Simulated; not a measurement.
For rock-salt ScN, BLYP (PAW) gives:

| Quantity | Value |
|---|---|
| lattice constant a | 4.552 Å |
| bulk modulus B0 | 189 GPa |
| band gap at the measured cell | 0.09 eV |

**Question.** What does r²SCANh (PAW) give for the same quantities?

**Answer.** 
- lattice constant a: 4.493 Å (shrinks by 1.3 %)
- bulk modulus: 218 GPa (goes up by 15 %)
- band gap at the measured cell: 0.92 eV (grows by 0.83 eV)

For comparison: lattice constant a 4.501 Å (measured, room temperature, no zero-point or thermal correction, our sources range from 4.500 to 4.520; as tabulated in Ekuma et al. (2012), arXiv:1206.4277); band gap 0.9 ± 0.1 eV (measured, temperature not stated, not corrected to a static lattice, indirect Γ-X, our sources range from 0.90 to 1.30; as tabulated in Qteish et al. (2006), arXiv:cond-mat/0611435).

Changes are worked out from the printed values.

Unless a cell is named, each level is at its own relaxed cell (BLYP 11.79, r²SCANh 11.33 Å³/atom).

Density-functional gaps are differences of (generalised) Kohn–Sham levels.

The program's density-functional and Hartree–Fock values are scalar-relativistic unless marked +SOC, with PAW data made under PBE.

The program is a quantum-chemistry and plane-wave code.
